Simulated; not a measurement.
In PBE in a plane-wave PAW code, GeS in the orthorhombic phase (Pnma; Ge on 4c, S on 4c) relaxes to a = 8.237 Å, b = 3.640 Å, c = 5.859 Å. Ge has 3 nearest neighbours from 2.45 Å (trigonal pyramidal); S has 3 nearest neighbours from 2.45 Å (trigonal pyramidal). Against the elements it lies at -0.24 eV/atom, with no fitted shifts.

It is gapped at this level: 0.80 eV (indirect). The screened hybrid HSE06 puts the gap at 1.37 eV. Gap from PBE with spin–orbit coupling: 0.79 eV. Electrons at the band edge weigh 0.15, 0.17, 0.67 mₑ (principal values). The hole mass is 0.38, 1.3, 11 mₑ (principal values).

An equation-of-state fit gives a bulk modulus of 17.3 GPa. The elastic constants imply a Debye temperature near 229 K. Without the LO–TO term the highest mode at Γ lies at 303 cm^-1. Bader charges are Ge +0.82, S -0.82 e.

Measured, for comparison: gap (eV) 1.65 [room temperature; as given in M. J. van Setten, M. Giantomassi, X. Gonze et al., Physical review. B. (2017), arXiv:1709.07349] against 0.80 (0.79 with spin–orbit coupling); HSE06 1.37. The calculation is for a static lattice.

The PBE relaxation kept the symmetry of its start. The volume moved by 57 % from the start of the relaxation. The references are the lowest solids computed at this level, not always the standard phases. Spin–orbit coupling is left out wherever it is not named.

Potentials: the later of the program's two PAW sets.
